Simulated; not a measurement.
**SiC (triplet): trial inputs and their diagnosis**

2 inputs are run for SiC (triplet) as typed; the log has to tell whether the result can be used and what must change.

The runs use an electronic-structure code, Gaussian basis; the settings change from run to run.

17 further runs of the same task are left out: 6 that didn't finish, 11 set aside as unsound or not needed.

### 1 The geometry

The geometry is a PBE0/def2-TZVPD stationary point (not a proven minimum) of the parent state, kept for this charge and spin.

2 atoms, charge 0, spin multiplicity 3.

Atoms are counted from 1 here; the program's logs count them from 0.

Bond lengths: Si1–C2 1.666 Å.

### 2 Input 1

Contents of in.yaml:

```yaml
crystal:
  periodic: [false, false, false]
  atoms:
    - {symbol: Si, position_ang: [0.000000, 0.000000, 0.000000]}
    - {symbol: C, position_ang: [0.000000, 0.000000, 1.665900]}
basis:
  gaussian: {orbitals: "6-31G*"}
magnetization: {spin_polarized: false, initial_magnetization: 2}
correlation: {method: fic_mrcisd_q, electrons: outside_noble_gas, active_space: {window: {electrons: 4, orbitals: 4}, states: [{multiplicity: 3, weights: [1, 1]}], root: 2}}
scf: {lower_state_search: off}
```

Run with:

```console
dft run in.yaml --threads 1 --pin off --events-out ev --progress --plain --max-ram 2393MiB
```

The program printed:

```text
Error: the active space averages no state 2, counted from zero
```

It took 0.06 s on 1 thread of AMD EPYC 7R43, shared host.

What is wrong: The run was refused. The root asked for lies beyond the states averaged. Cure: average more states or name a lower root.

### 3 Input 2

Contents of in.yaml:

```yaml
crystal:
  periodic: [false, false, false]
  atoms:
    - {symbol: Si, position_ang: [0.000000, 0.000000, 0.000000]}
    - {symbol: C, position_ang: [0.000000, 0.000000, 1.665900]}
basis:
  gaussian: {orbitals: def2-SVP}
magnetization: {spin_polarized: false, initial_magnetization: 2}
correlation: {active_space: {window: {electrons: 5, orbitals: 4}}}
```

The command is unchanged.

The program printed:

```text
Functional definition: HF
  name "HF"
  cite "Fock, Z. Phys. 61, 126 (1930) doi:10.1007/BF01340294"
  parent pbe
  exchange = exact_x
  correlation = 0
310 factors; integrals over basis functions are off by at most 8.4e-4 eV
mean field evaluation 1: about -8882.0552 eV, gradient 1.4e1 eV
mean field evaluation 2: about -8882.0557 eV, gradient 1.4e1 eV
mean field evaluation 4: about -8883.4373 eV, gradient 2.7e0 eV
mean field evaluation 8: about -8883.8116 eV, gradient 3.3e-1 eV
mean field evaluation 16: about -8881.5309 eV, gradient 1.5e1 eV
mean field evaluation 32: about -8880.4043 eV, gradient 3.0e-5 eV
mean field evaluation 64: about -8881.5309 eV, gradient 1.5e1 eV
mean field evaluation 96: about -8883.4230 eV, gradient 1.1e-6 eV
mean field -8883.81474541 eV, -326.4741702280 hartree, gradient 3.9e-6 eV, S^2 2.000000; 11 other end points of the search recorded, 0 dependent functions left out
reference -8883.81474541 eV, -326.4741702280 hartree; 11, 9 occupied and 21, 23 virtual orbitals, 310 factors
Error: 5 electrons in 4 orbitals form no window around the highest filled level of the reference
```

Wall time 0.66 s (1 thread of AMD EPYC 7R43, shared host).

What is wrong: The run stopped with an error. The active window can't be built from these electrons and orbitals. Cure: choose counts that fit the spin, the electrons and the basis.

### 4 Summary

```csv
input,level,ended,cause,time
1,"MRCISD+Q(4,4)/6-31G*",refused,the root asked for lies beyond the states averaged,0.06 s
2,"CASSCF(5,4)/def2-SVP",stopped by an error,the active window can't be built from these electrons and orbitals,0.66 s
```

1 refused, 1 stopped by an error.
